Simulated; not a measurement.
With plane-wave PAW PBE, Ni in the fcc (Cu type) structure (Fm-3m) relaxes to a = 3.519 Å. Ni has 12 nearest neighbours from 2.49 Å (cuboctahedral).

Electronic character: metallic (no gap). The magnetic state found is ferromagnetic. The net moment is 0.64 μB per atom.

The bulk modulus is 1990 kbar.

Measured, for comparison: a (Å) 3.508 [static lattice; 0 K; as given in Daniel Mejia-Rodriguez, S. B. Trickey, Physical review. B. (2018), arXiv:1807.09216] against 3.519; B₀ (GPa) 192 [static lattice; 0 K; as given in Daniel Mejia-Rodriguez, S. B. Trickey, Physical review. B. (2018), arXiv:1807.09216] against 199. The calculation is for a static lattice.

Symmetry was held in the PBE relaxation. Spin order of the final state: ferromagnetic, chosen from 3 collinear starts compared on coarse meshes (ties went to the first, and starts can fall back to one state), not a proven ground state. Textbook magnetic order: ferromagnetic.

Potentials: the earlier of the program's two PAW sets.
